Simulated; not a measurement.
System: fcc Au. Method: PBE (PAW).

Settings: plane-wave cutoff 520 eV, 28×28×28 k mesh, Fermi–Dirac smearing of the program's default width, scalar-relativistic PAW data made under PBE.

Computed at the level's own relaxed cell.

```yaml
crystal:
  lattice:
    - [0.00000, 2.07915, 2.07915]
    - [2.07915, 0.00000, 2.07915]
    - [2.07915, 2.07915, 0.00000]
  atoms:
    - { symbol: Au, position: [0.00000, 0.00000, 0.00000] }
```

Question: Give the elastic tensor (Voigt notation, GPa, ions relaxed, in the Cartesian axes of the cell as printed).

Answer: 
```
  156.7   130.8   130.8     0.0     0.0     0.0
  130.8   156.7   130.8     0.0     0.0     0.0
  130.8   130.8   156.7     0.0     0.0     0.0
    0.0     0.0     0.0    30.3     0.0     0.0
    0.0     0.0     0.0     0.0    30.3     0.0
    0.0     0.0     0.0     0.0     0.0    30.3
```

Measured, for comparison: elastic constant C11 202 GPa, elastic constant C12 170 GPa, elastic constant C44 45.4 GPa (0 K, extrapolated to 0 K; zero-point effects included; as tabulated in Malica and Corso (2021), arXiv:2109.00459). Computed less measured: elastic constant C11 -22 %, elastic constant C12 -23 %, elastic constant C44 -33 %.

Spin–orbit coupling is not included; it can shift volumes and moduli of such heavy elements.
